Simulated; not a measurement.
In r²SCAN (plane waves, PAW), MgSe in the rock salt structure (Fm-3m) relaxes to a = 5.472 Å. Mg has 6 nearest neighbours from 2.74 Å (octahedral); Se has 6 nearest neighbours from 2.74 Å (octahedral). Its formation energy from the elements is -1461 meV/atom, with no fitted shifts.

The Kohn–Sham gap is 2.48 eV (indirect). The valence maximum lies at Γ and the conduction minimum at X (3 equivalent valleys). The electron mass is 0.25, 0.25, 0.48 mₑ (principal values).

An equation-of-state fit gives a bulk modulus of 66.2 GPa.

Measured, for comparison: a (Å) 5.460 [room temperature; as given in M J Lucero, T M Henderson, G E Scuseria, Journal of Physics Condensed Matter (2012), arXiv:1111.4515] against 5.472; ΔH_f (eV/atom) -1.52 [room temperature; 298 K; as given in Yubo Zhang, Daniil A. Kitchaev, Julia Yang et al., npj Computational Materials (2018), doi:10.1038/s41524-018-0065-z] against -1.46. The calculation is for a static lattice.

The r²SCAN relaxation kept the symmetry of its start. The references are the lowest solids computed at this level, not always the standard phases. Scalar-relativistic: spin–orbit coupling is off unless named, which matters more the heavier the elements.

Potentials: the later of the program's two PAW sets.
